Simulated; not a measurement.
CdS (zinc blende): measured values beside static-lattice DFT from the program (plane waves, PAW), each functional on its own relaxed cell.

Basis and source of the measured values:
- a, V: room temperature; as given in arXiv:1206.3780
- gap: 0 K or low temperature; 4 K; as given in arXiv:1206.3780

```tsv
quantity	measured	HSE06	PBE	r²SCAN
a (Å)	5.832	5.886	5.927	5.878
V (Å³/atom)	24.80	25.49	26.02	25.38
gap (eV)	2.48	2.10	1.04	1.54
gap with spin–orbit coupling (eV)	2.48	–	–	1.53
```

Where the basis is not the static lattice, differences also hold thermal and zero-point effects, which the calculations leave out.

All cells were relaxed under the symmetry of their starts (and spin orders); stability against distortions was not tested throughout. Scalar-relativistic: spin–orbit coupling is off unless named, which matters more the heavier the elements.

Potentials: the later of the program's two PAW sets.

The program is a plane-wave DFT code.
